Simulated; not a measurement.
# S2F+ (triplet): one geometry, many settings

Aim: run S2F+ (triplet) at one geometry under a spread of methods and options, and see what each costs and gives.

Computed with an electronic-structure code, Gaussian basis. Level: the settings change from run to run.

32 further runs of the same task are left out: 16 that didn't finish, 16 set aside as unsound or not needed.

### Step 1. The geometry

The geometry is a PBE0/def2-TZVP stationary point (not a proven minimum) of the parent state, kept for this charge and spin.

3 atoms, charge 1, spin multiplicity 3.

Atoms are counted from 1 here; the program's logs count them from 0.

Bond lengths: F1–S2 1.740 Å, S2–S3 1.950 Å. Angles: F1–S2–S3 180.0°.

Geometry (Å):

```csv
atom,x (Å),y (Å),z (Å)
F1,0.0000,0.0000,1.8101
S2,0.0000,0.0000,0.0700
S3,0.0000,0.0000,-1.8801
```

### Step 2. BCCD on ROHF/cc-pVDZ

Contents of in.yaml:

```yaml
crystal:
  periodic: [false, false, false]
  atoms:
    - {symbol: F, position_ang: [0.000000, 0.000000, 1.810100]}
    - {symbol: S, position_ang: [0.000000, 0.000000, 0.070000]}
    - {symbol: S, position_ang: [0.000000, 0.000000, -1.880100]}
basis:
  gaussian: {orbitals: cc-pVDZ}
total_charge: 1
magnetization: {spin_polarized: false, initial_magnetization: 2}
correlation: {method: bccd, electrons: outside_noble_gas}
output: {forces: true}
```

Run with:

```
$ dft run in.yaml --threads 1 --pin off --events-out ev --progress --plain --max-ram 2393MiB
```

Standard output, shortened:

```text
Functional definition: HF
  name "HF"
  cite "Fock, Z. Phys. 61, 126 (1930) doi:10.1007/BF01340294"
  parent pbe
[...]
517 factors; integrals over basis functions are off by at most 6.2e-4 eV
[...]
mean field -24326.58197128 eV, -893.9853982951 hartree, gradient 2.0e-6 eV, S^2 2.000000; 16 other end points of the search recorded, 0 dependent functions left out
[...]
determinant -24326.58197128 eV, -893.9853982951 hartree, with singles and doubles -24339.93239340 eV, -894.4760172586 hartree
determinant -24325.41644850 eV, -893.9425661230 hartree, with singles and doubles -24338.04060450 eV, -894.4064952988 hartree
determinant -24325.07335626 eV, -893.9299577155 hartree, with singles and doubles -24337.60318704 eV, -894.3904205036 hartree
determinant -24324.87733706 eV, -893.9227541430 hartree, with singles and doubles -24338.10745862 eV, -894.4089521427 hartree
determinant -24324.83995688 eV, -893.9213804467 hartree, with singles and doubles -24338.12083984 eV, -894.4094438931 hartree
determinant -24324.25468619 eV, -893.8998721454 hartree, with singles and doubles -24337.53249317 eV, -894.3878225520 hartree
determinant -24323.66249700 eV, -893.8781095942 hartree, with singles and doubles -24336.12764124 eV, -894.3361951957 hartree
determinant -24326.43901395 eV, -893.9801447099 hartree, with singles and doubles -24339.92228319 eV, -894.4756457153 hartree
determinant -24326.43901395 eV, -893.9801447099 hartree, with singles and doubles -24339.92455217 eV, -894.4757290989 hartree
determinant -24326.58197128 eV, -893.9853982951 hartree, with singles and doubles -24339.93916878 eV, -894.4762662493 hartree
unrestricted determinant -24327.95385605 eV, -894.0358141306 hartree, S^2 2.7511
11 core orbitals not correlated: weight in the atoms' cores, before any rotation towards them, 1.000 or more for the frozen orbitals, at most 0.000 for the correlated occupied ones
reference -24326.58197128 eV, -893.9853982951 hartree; 10, 8 occupied and 29, 31 virtual orbitals, 517 factors
second order -12.29469836 eV of doubles, -0.30101527 eV of singles
cycle   1  -13.22012087 eV  change    1.4e-1 eV  update   4.2e-2
[...]
cycle  22  -13.30661099 eV  change    1.9e-8 eV  update   4.1e-7
WARN: the results are in doubt because among natural orbitals full CI differs from the method by -0.098 eV
[...]
Total energy: -24339.88858227 eV, -894.4744072293 hartree
Atom 0 at     0.000000     0.000000     1.810100 Å, force    -0.000000     0.000000     0.523328 eV/Å
Atom 1 at     0.000000     0.000000     0.070000 Å, force    -0.000000     0.000000    -1.759582 eV/Å
Atom 2 at     0.000000     0.000000    -1.880100 Å, force    -0.000000    -0.000000     1.236255 eV/Å
Dipole moment:     0.000000    -0.000000    -0.651286 e Å
In doubt: among natural orbitals full CI differs from the method by -0.098 eV
```

It took 32 s on 1 thread of Arm Neoverse V1, shared host.

From the report: correlation -13.3066 eV; largest double amplitude 0.17. The program marks this result as in doubt; its last lines say why.

### Step 3. BCCD on UHF/6-31G

Changes to in.yaml since step 2:

```diff
@@ -7,6 +7,5 @@
 basis:
-  gaussian: {orbitals: cc-pVDZ}
+  gaussian: {orbitals: 6-31G}
 total_charge: 1
-magnetization: {spin_polarized: false, initial_magnetization: 2}
+magnetization: {spin_polarized: true, initial_magnetization: 2}
 correlation: {method: bccd, electrons: outside_noble_gas}
-output: {forces: true}
```

Launched as before.

Standard output, shortened:

```text
Functional definition: HF
  name "HF"
  cite "Fock, Z. Phys. 61, 126 (1930) doi:10.1007/BF01340294"
  parent pbe
[...]
362 factors; integrals over basis functions are off by at most 1.4e-4 eV
[...]
mean field -24323.56913347 eV, -893.8746785477 hartree, gradient 2.6e-6 eV, S^2 2.730361; 34 other end points of the search recorded, 0 dependent functions left out
determinant -24323.56913347 eV, -893.8746785477 hartree, with singles and doubles -24329.93458474 eV, -894.1086045673 hartree
determinant -24323.55174065 eV, -893.8740393735 hartree, with singles and doubles -24329.91354165 eV, -894.1078312480 hartree
determinant -24322.78471627 eV, -893.8458517472 hartree, with singles and doubles -24330.04181916 eV, -894.1125453596 hartree
determinant -24322.43133133 eV, -893.8328650903 hartree, with singles and doubles -24328.05993392 eV, -894.0397124201 hartree
[...]
determinant -24323.56913347 eV, -893.8746785477 hartree, with singles and doubles -24330.07248789 eV, -894.1136724147 hartree
determinant -24323.55174065 eV, -893.8740393735 hartree, with singles and doubles -24330.05825930 eV, -894.1131495234 hartree
determinant -24322.78471627 eV, -893.8458517472 hartree, with singles and doubles -24330.05688911 eV, -894.1130991697 hartree
11 core orbitals not correlated: weight in the atoms' cores, before any rotation towards them, 1.000 or more for the frozen orbitals, at most 0.000 for the correlated occupied ones
reference -24323.56913347 eV, -893.8746785477 hartree; 10, 8 occupied and 14, 16 virtual orbitals, 362 factors
second order -5.24315087 eV of doubles, -0.00000000 eV of singles
cycle   1  -6.41395499 eV  change    8.9e-2 eV  update   1.3e-1
[...]
cycle  18  -6.39871932 eV  change   -5.0e-6 eV  update   1.1e-5
WARN: the results are in doubt because among natural orbitals full CI differs from the method by -0.157 eV
Total energy: -24329.96785279 eV, -894.1098271455 hartree
In doubt: among natural orbitals full CI differs from the method by -0.157 eV
```

It took 14 s on 1 thread of Arm Neoverse V1, shared host.

From the report: ⟨S²⟩ of the determinant 2.730 (pure triplet: 2.00); correlation -6.3987 eV; largest double amplitude 0.21. The determinant is far from a pure spin state, so its energy mixes those of several spin states (harmless only where they are near-degenerate, as at dissociation). The program marks this result as in doubt; its last lines say why.

### Step 4. CCSD on UHF/6-31G

Changes to in.yaml since step 3:

```diff
@@ -10,2 +10,2 @@
 magnetization: {spin_polarized: true, initial_magnetization: 2}
-correlation: {method: bccd, electrons: outside_noble_gas}
+correlation: {method: ccsd, electrons: outside_noble_gas, diis_vectors: 2}
```

The command is unchanged.

Standard output, shortened:

```text
Functional definition: HF
  name "HF"
  cite "Fock, Z. Phys. 61, 126 (1930) doi:10.1007/BF01340294"
  parent pbe
[...]
362 factors; integrals over basis functions are off by at most 1.4e-4 eV
[...]
mean field -24323.56913347 eV, -893.8746785477 hartree, gradient 2.6e-6 eV, S^2 2.730361; 34 other end points of the search recorded, 0 dependent functions left out
determinant -24323.56913347 eV, -893.8746785477 hartree, with singles and doubles -24329.93458474 eV, -894.1086045673 hartree
determinant -24323.55174065 eV, -893.8740393735 hartree, with singles and doubles -24329.91354165 eV, -894.1078312480 hartree
determinant -24322.78471627 eV, -893.8458517472 hartree, with singles and doubles -24330.04181916 eV, -894.1125453596 hartree
determinant -24322.43133133 eV, -893.8328650903 hartree, with singles and doubles -24328.05993392 eV, -894.0397124201 hartree
[...]
determinant -24322.78471627 eV, -893.8458517472 hartree, with singles and doubles -24330.05688911 eV, -894.1130991697 hartree
determinant -24322.77378555 eV, -893.8454500508 hartree, with singles and doubles -24330.04145567 eV, -894.1125320014 hartree
determinant -24322.76321296 eV, -893.8450615151 hartree, with singles and doubles -24330.04374768 eV, -894.1126162311 hartree
11 core orbitals not correlated: weight in the atoms' cores, before any rotation towards them, 1.000 or more for the frozen orbitals, at most 0.000 for the correlated occupied ones
reference -24323.56913347 eV, -893.8746785477 hartree; 10, 8 occupied and 14, 16 virtual orbitals, 362 factors
second order -5.24315087 eV of doubles, -0.00000000 eV of singles
cycle   1  -6.50335608 eV  change   -1.7e-6 eV  update   3.1e-6
WARN: the results are in doubt because among natural orbitals full CI differs from the method by -0.109 eV
Total energy: -24330.07248956 eV, -894.1136724757 hartree
In doubt: among natural orbitals full CI differs from the method by -0.109 eV
```

Run time: 14 s. Hardware: 1 thread of Arm Neoverse V1, shared host.

From the report: ⟨S²⟩ of the determinant 2.730 (pure triplet: 2.00); correlation -6.5034 eV; T1 0.088; largest double amplitude 0.27. The determinant is far from a pure spin state, so its energy mixes those of several spin states (harmless only where they are near-degenerate, as at dissociation). The program marks this result as in doubt; its last lines say why.

### Step 5. CASSCF(6,7)/cc-pVDZ

Contents of in.yaml:

```yaml
crystal:
  periodic: [false, false, false]
  atoms:
    - {symbol: F, position_ang: [0.000000, 0.000000, 1.810100]}
    - {symbol: S, position_ang: [0.000000, 0.000000, 0.070000]}
    - {symbol: S, position_ang: [0.000000, 0.000000, -1.880100]}
basis:
  gaussian: {orbitals: cc-pVDZ, fitting: {mean_field: def2-universal-jkfit}}
total_charge: 1
magnetization: {spin_polarized: false, initial_magnetization: 2}
correlation: {active_space: {window: {electrons: 6, orbitals: 7}}}
```

Same command.

Standard output, shortened:

```text
Functional definition: HF
  name "HF"
  cite "Fock, Z. Phys. 61, 126 (1930) doi:10.1007/BF01340294"
  parent pbe
[...]
333 factors; integrals over basis functions are off by at most 1.9e-1 eV
[...]
mean field -24326.57898723 eV, -893.9852886331 hartree, gradient 2.3e-6 eV, S^2 2.000000; 14 other end points of the search recorded, 0 dependent functions left out
reference -24326.57898723 eV, -893.9852886331 hartree; 21, 19 occupied and 29, 31 virtual orbitals, 333 factors
state -24328.91467042 eV, -894.0711234071 hartree
Total energy: -24328.91467042 eV, -894.0711234071 hartree
```

It took 21 s on 1 thread of Arm Neoverse V1, shared host.

From the report: 1,225 determinants; active occupations 1.96, 1.83, 1.00, 1.00, 0.17, 0.04, 0.00.

### Step 6. CCSD(T) on ROHF/def2-mTZVP

Contents of in.yaml:

```yaml
crystal:
  periodic: [false, false, false]
  atoms:
    - {symbol: F, position_ang: [0.000000, 0.000000, 1.810100]}
    - {symbol: S, position_ang: [0.000000, 0.000000, 0.070000]}
    - {symbol: S, position_ang: [0.000000, 0.000000, -1.880100]}
basis:
  gaussian: {orbitals: def2-mTZVP}
total_charge: 1
magnetization: {spin_polarized: false, initial_magnetization: 2}
correlation: {method: ccsd_t, electrons: outside_noble_gas}
```

The command is unchanged.

Standard output, shortened:

```text
Functional definition: HF
  name "HF"
  cite "Fock, Z. Phys. 61, 126 (1930) doi:10.1007/BF01340294"
  parent pbe
[...]
532 factors; integrals over basis functions are off by at most 1.3e-3 eV
[...]
mean field -24327.69564038 eV, -894.0263248797 hartree, gradient 2.8e-6 eV, S^2 2.000000; 19 other end points of the search recorded, 0 dependent functions left out
[...]
determinant -24327.69564038 eV, -894.0263248797 hartree, with singles and doubles -24341.37643987 eV, -894.5290849876 hartree
determinant -24326.53607924 eV, -893.9837117938 hartree, with singles and doubles -24339.47995074 eV, -894.4593902976 hartree
determinant -24326.09174614 eV, -893.9673828534 hartree, with singles and doubles -24339.68364918 eV, -894.4668760772 hartree
determinant -24326.00292937 eV, -893.9641188972 hartree, with singles and doubles -24339.48744462 eV, -894.4596656928 hartree
[...]
determinant -24327.54877683 eV, -894.0209277438 hartree, with singles and doubles -24341.36680113 eV, -894.5287307704 hartree
determinant -24327.54877683 eV, -894.0209277438 hartree, with singles and doubles -24341.36913133 eV, -894.5288164037 hartree
determinant -24327.69564038 eV, -894.0263248797 hartree, with singles and doubles -24341.38338163 eV, -894.5293400925 hartree
unrestricted determinant -24329.12009758 eV, -894.0786727161 hartree, S^2 2.7640
11 core orbitals not correlated: weight in the atoms' cores, before any rotation towards them, 1.000 or more for the frozen orbitals, at most 0.000 for the correlated occupied ones
reference -24327.69564038 eV, -894.0263248797 hartree; 10, 8 occupied and 42, 44 virtual orbitals, 532 factors
second order -12.68557768 eV of doubles, -0.29940492 eV of singles
cycle   1  -13.68774044 eV  change    8.0e-7 eV  update   4.5e-6
perturbative correction -0.72929787 eV, -0.0268012022 hartree
Total energy: -24342.11267869 eV, -894.5561412654 hartree
```

Wall time 38 s (1 thread of Arm Neoverse V1, shared host).

From the report: correlation -14.4170 eV; T1 0.061; largest double amplitude 0.18.

### Step 7. The runs in one table

 † marks a result that the program doubts.

```csv
level,correlated,functions,energy (eV),time
BCCD on ROHF/cc-pVDZ †,outside noble gas,50,-24339.8886,32 s
BCCD on UHF/6-31G †,outside noble gas,35,-24329.9679,14 s
CCSD on UHF/6-31G †,outside noble gas,35,-24330.0725,14 s
"CASSCF(6,7)/cc-pVDZ",,50,-24328.9147,21 s
CCSD(T) on ROHF/def2-mTZVP,outside noble gas,63,-24342.1127,38 s
```

### Step 8. Results

```
quantity                             value
    runs                                 5
quickest         CCSD on UHF/6-31G †, 14 s
 slowest  CCSD(T) on ROHF/def2-mTZVP, 38 s
```

Total energies in different bases, with other cores or another treatment of relativity can't be set against each other. CCSD(T) on ROHF/def2-mTZVP took 3 times as long as CCSD on UHF/6-31G †; the jobs differ in more than the method.
